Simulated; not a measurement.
Question: Rh (fcc (Cu type), space group No. 225) is relaxed with the unnamed program at the LDA level (PAW). What lattice parameters of the conventional cell result?

Answer: a = 3.754 Å.

Measured, for comparison: a (Å) 3.794 [static lattice; 0 K; as given in Daniel Mejia-Rodriguez, S. B. Trickey, Physical review. B. (2018), arXiv:1807.09216] against 3.754. The calculation is for a static lattice.

Space group Fm-3m (fcc (Cu type)). The LDA relaxation kept the symmetry of its start. No spin polarisation was allowed.

Potentials: the earlier of the program's two PAW sets. The files were generated under PBE; for other functionals the program regenerates the frozen cores, and for LDA and PBEsol the local potential too.
